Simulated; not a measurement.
# SiO (singlet): one geometry, many settings at distance Si1–O2 = 1.509 Å

Aim: run SiO (singlet) at one geometry under a spread of methods and options, and see what each costs and gives.

Method: the settings change from run to run; program: unnamed code, Gaussian basis.

24 further runs of the same task are left out: 3 for a known fault of the program, 17 that didn't finish, 4 set aside as unsound or not needed.

### 1 The system

The geometry derives from a PBE0/def2-TZVP stationary point (not a proven minimum). One bond is set to the value named and the two fragments are kept rigid.

2 atoms, charge 0, spin multiplicity 1.

Atoms are counted from 1 here; the program's logs count them from 0.

Bond lengths: Si1–O2 1.509 Å.

Coordinates:

| atom | x (Å) | y (Å) | z (Å) |
| --- | --- | --- | --- |
| Si1 | 0.0000 | 0.0000 | 0.0000 |
| O2 | 0.0000 | 0.0000 | 1.5088 |

### 2 CASSCF(10,7)/cc-pVDZ

in.yaml reads:

```yaml
crystal:
  periodic: [false, false, false]
  atoms:
    - {symbol: Si, position_ang: [0.000000, 0.000000, 0.000000]}
    - {symbol: O, position_ang: [0.000000, 0.000000, 1.508831]}
basis:
  gaussian: {orbitals: cc-pVDZ, point_charges: [{charge: 1.00, position_ang: [2.938, 0.831, -0.984]}]}
correlation: {active_space: {window: {electrons: 10, orbitals: 7}}}
output: {forces: true}
```

The run is started by

```console
> dft run in.yaml --threads 1 --pin off --events-out ev --progress --plain --max-ram 2393MiB
```

Output:

```text
Functional definition: HF
  name "HF"
  cite "Fock, Z. Phys. 61, 126 (1930) doi:10.1007/BF01340294"
  parent pbe
  exchange = exact_x
  correlation = 0
314 factors; integrals over basis functions are off by at most 4.4e-4 eV
mean field evaluation 1: about -9894.6047 eV, gradient 4.4e1 eV
mean field evaluation 2: about -9894.6095 eV, gradient 4.4e1 eV
mean field evaluation 4: about -9898.9822 eV, gradient 2.1e0 eV
mean field evaluation 8: about -9899.0079 eV, gradient 1.1e-1 eV
mean field -9899.00807239 eV, -363.7818368718 hartree, gradient 3.3e-6 eV, S^2 0.000000; 0 other end points of the search recorded, 0 dependent functions left out
reference -9899.00807239 eV, -363.7818368718 hartree; 11, 11 occupied and 21, 21 virtual orbitals, 314 factors
state -9901.19366905 eV, -363.8621560674 hartree
the calculation of the forces begins
Total energy: -9901.19366905 eV, -363.8621560674 hartree
Atom 0 at     0.000000     0.000000     0.000000 Å, force     0.024161     0.006834    -1.258474 eV/Å
Atom 1 at     0.000000     0.000000     1.508831 Å, force     0.075172     0.021262     1.186600 eV/Å
Dipole moment:    -0.303453    -0.085830    -0.400446 e Å
```

Run time: 0.45 s. Hardware: 1 thread of Arm Neoverse V2, shared host.

From the report: 441 determinants; active occupations 2.00, 2.00, 2.00, 1.94, 1.94, 0.07, 0.06.

### 3 CCSDT(Q)/6-31G

in.yaml reads:

```yaml
crystal:
  periodic: [false, false, false]
  atoms:
    - {symbol: Si, position_ang: [0.000000, 0.000000, 0.000000]}
    - {symbol: O, position_ang: [0.000000, 0.000000, 1.508831]}
basis:
  gaussian: {orbitals: 6-31G}
magnetization: {spin_polarized: false}
hamiltonian: {xc: {name: PBE0}}
correlation: {method: ccsdt_q, electrons: outside_noble_gas}
accuracy: high
scf: {omitted_lower_state_checks: [cluster_reference]}
```

Launched as before.

Output, cut to the lines that bear on the results:

```text
Functional definition: PBE0
  name "PBE0"
  cite "Adamo & Barone, J. Chem. Phys. 110, 6158 (1999) doi:10.1063/1.478522"
  cite "Perdew, Burke & Ernzerhof, Phys. Rev. Lett. 77, 3865 (1996) doi:10.1103/PhysRevLett.77.3865"
  parent pbe
[...]
411 factors; integrals over basis functions are off by at most 3.5e-9 eV
[...]
mean field -9916.71650718 eV, -364.4326098471 hartree, gradient 8.7e-9 eV, S^2 0.000000; 0 other end points of the search recorded, 0 dependent functions left out
6 core orbitals not correlated: weight in the atoms' cores, before any rotation towards them, 1.000 or more for the frozen orbitals, at most 0.000 for the correlated occupied ones
reference -9896.49618960 eV, -363.6895268819 hartree; 5, 5 occupied and 11, 11 virtual orbitals, 411 factors
second order -5.98749453 eV of doubles, -0.25276339 eV of singles
cycle   1  -4.76860726 eV  change     1.4e0 eV  update   2.1e-1
[...]
cycle  24  -5.72530429 eV  change    1.2e-9 eV  update  5.5e-10
perturbative correction -0.04586990 eV, -0.0016856878 hartree
Total energy: -9902.26736380 eV, -363.9016136217 hartree
Checks for a lower state left out: cluster_reference
```

Run time: 1.5 s. Hardware: 1 thread of Arm Neoverse V2, shared host.

From the report: correlation -5.7712 eV; T1 0.009; largest double amplitude 0.10. The orbitals are Kohn-Sham ones, so correlation energy and T1 don't compare with those on Hartree-Fock orbitals.

### 4 HF/6-31G

in.yaml reads:

```yaml
crystal:
  periodic: [false, false, false]
  atoms:
    - {symbol: Si, position_ang: [0.000000, 0.000000, 0.000000]}
    - {symbol: O, position_ang: [0.000000, 0.000000, 1.508831]}
basis:
  gaussian: {orbitals: 6-31G}
magnetization: {spin_polarized: false}
hamiltonian: {xc: hf, pseudopotentials: {relativity: scalar}}
output: {forces: true, orbitals: {seedname: orbitals}}
```

The command is unchanged.

Output:

```text
Functional definition: HF
  name "HF"
  cite "Fock, Z. Phys. 61, 126 (1930) doi:10.1007/BF01340294"
  parent pbe
  exchange = exact_x
  correlation = 0
219 factors; integrals over basis functions are off by at most 9.6e-5 eV
mean field evaluation 1: about -9908.1835 eV, gradient 4.5e1 eV
mean field evaluation 2: about -9908.1880 eV, gradient 4.5e1 eV
mean field evaluation 4: about -9912.9572 eV, gradient 1.5e0 eV
mean field evaluation 8: about -9912.9712 eV, gradient 6.5e-2 eV
mean field -9912.97125527 eV, -364.2949743780 hartree, gradient 7.6e-5 eV, S^2 0.000000; 0 other end points of the search recorded, 0 dependent functions left out
the calculation of the forces begins
reference -9912.97125527 eV, -364.2949743780 hartree; 11, 11 occupied and 11, 11 virtual orbitals, 219 factors
Total energy: -9912.97125527 eV, -364.2949743780 hartree
Relativity: scalar
Atom 0 at     0.000000     0.000000     0.000000 Å, force    -0.000000    -0.000000    -2.902343 eV/Å
Atom 1 at     0.000000     0.000000     1.508831 Å, force     0.000000     0.000000     2.902343 eV/Å
Dipole moment:    -0.000000    -0.000000    -0.775037 e Å
```

Wall time 0.12 s (1 thread of Arm Neoverse V2, shared host).

### 5 BCCD on RHF/6-31G

Changes to in.yaml since step 4:

```diff
@@ -8,3 +8,3 @@
 magnetization: {spin_polarized: false}
-hamiltonian: {xc: hf, pseudopotentials: {relativity: scalar}}
-output: {forces: true, orbitals: {seedname: orbitals}}
+correlation: {method: bccd, electrons: outside_noble_gas, diis_vectors: 1}
+scf: {lower_state_search: full}
```

Launched as before.

Output, cut to the lines that bear on the results:

```text
Functional definition: HF
  name "HF"
  cite "Fock, Z. Phys. 61, 126 (1930) doi:10.1007/BF01340294"
  parent pbe
[...]
216 factors; integrals over basis functions are off by at most 1.2e-4 eV
[...]
mean field -9896.80091159 eV, -363.7007252083 hartree, gradient 2.1e-6 eV, S^2 0.000000; 0 other end points of the search recorded, 0 dependent functions left out
6 core orbitals not correlated: weight in the atoms' cores, before any rotation towards them, 1.000 or more for the frozen orbitals, at most 0.000 for the correlated occupied ones
reference -9896.80091159 eV, -363.7007252083 hartree; 5, 5 occupied and 11, 11 virtual orbitals, 216 factors
second order -5.44034284 eV of doubles, -0.00000000 eV of singles
cycle   1  -4.56552814 eV  change    8.7e-1 eV  update   1.6e-1
[...]
cycle  18  -5.14570137 eV  change    9.0e-6 eV  update   7.4e-6
Total energy: -9901.94661296 eV, -363.8898262460 hartree
```

Run time: 0.18 s. Hardware: 1 thread of Arm Neoverse V2, shared host.

From the report: correlation -5.1457 eV; largest double amplitude 0.08.

### 6 CCSD(T)/pcseg-2

in.yaml reads:

```yaml
crystal:
  periodic: [false, false, false]
  atoms:
    - {symbol: Si, position_ang: [0.000000, 0.000000, 0.000000]}
    - {symbol: O, position_ang: [0.000000, 0.000000, 1.508831]}
basis:
  gaussian: {orbitals: pcseg-2}
magnetization: {spin_polarized: true, initial_magnetization: 0}
hamiltonian: {xc: {name: B3LYP}}
correlation: {method: ccsd_t, electrons: outside_noble_gas}
accuracy: high
output: {forces: true}
```

Same command.

Output, cut to the lines that bear on the results:

```text
Functional definition: B3LYP
  name "B3LYP"
  cite "Stephens, Devlin, Chabalowski & Frisch, J. Phys. Chem. 98, 11623 (1994) doi:10.1021/j100096a001"
  cite "Becke, Phys. Rev. A 38, 3098 (1988) doi:10.1103/PhysRevA.38.3098"
  cite "Lee, Yang & Parr, Phys. Rev. B 37, 785 (1988) doi:10.1103/PhysRevB.37.785"
  cite "Vosko, Wilk & Nusair, Can. J. Phys. 58, 1200 (1980) doi:10.1139/p80-159"
[...]
926 factors; integrals over basis functions are off by at most 3.5e-9 eV
[...]
mean field -9926.52105364 eV, -364.7929202835 hartree, gradient 3.5e-8 eV, S^2 0.000000; 1 other end points of the search recorded, 0 dependent functions left out
6 core orbitals not correlated: weight in the atoms' cores, before any rotation towards them, 1.000 or more for the frozen orbitals, at most 0.000 for the correlated occupied ones
reference -9900.00649383 eV, -363.8185281830 hartree; 5, 5 occupied and 53, 53 virtual orbitals, 926 factors
second order -9.50597821 eV of doubles, -0.31005668 eV of singles
cycle   1  -8.67462605 eV  change     1.1e0 eV  update   1.5e-1
[...]
cycle  21  -9.28219296 eV  change  -7.8e-10 eV  update  5.0e-10
perturbative correction -0.51339492 eV, -0.0188669155 hartree
[...]
Total energy: -9909.80208172 eV, -364.1785093982 hartree
Atom 0 at     0.000000     0.000000     0.000000 Å, force    -0.000000     0.000000    -0.606545 eV/Å
Atom 1 at     0.000000     0.000000     1.508831 Å, force    -0.000000    -0.000000     0.606545 eV/Å
Dipole moment:    -0.000000    -0.000000    -0.645335 e Å
```

Run time: 21 s. Hardware: 1 thread of Arm Neoverse V2, shared host; peak memory 0.45 GiB.

From the report: ⟨S²⟩ of the determinant 0.000 (pure singlet: 0.00); correlation -9.7956 eV; T1 0.009; largest double amplitude 0.06. The orbitals are Kohn-Sham ones, so correlation energy and T1 don't compare with those on Hartree-Fock orbitals.

### 7 All runs side by side

Where basis and cores are those of an earlier FCI/6-31G run (-9902.3044 eV), and the state is the same kind, the miss against it is given.

| level | correlated | functions | energy (eV) | from FCI (meV) | time |
| --- | --- | --- | --- | --- | --- |
| CASSCF(10,7)/cc-pVDZ (beside a point charge) |  | 32 | -9901.1937 |  | 0.45 s |
| CCSDT(Q)/6-31G (on PBE0 orbitals) | outside noble gas | 22 | -9902.2674 | 37.0 | 1.5 s |
| HF/6-31G (relativity set) |  | 22 | -9912.9713 |  | 0.12 s |
| BCCD on RHF/6-31G | outside noble gas | 22 | -9901.9466 | 357.8 | 0.18 s |
| CCSD(T)/pcseg-2 (on B3LYP orbitals) | outside noble gas | 64 | -9909.8021 |  | 21 s |

### 8 Outcome

| quantity | value |
| --- | --- |
| runs | 5 |
| quickest | HF/6-31G (relativity set), 0.12 s |
| slowest | CCSD(T)/pcseg-2 (on B3LYP orbitals), 21 s |

**Reading.** Total energies in different bases, with other cores or another treatment of relativity can't be set against each other. CCSD(T)/pcseg-2 (on B3LYP orbitals) took 171 times as long as HF/6-31G (relativity set); the jobs differ in more than the method. Among the correlated runs with a miss given, it spans +37 to +358 meV. Cores frozen from Kohn-Sham orbitals shift the total energy.
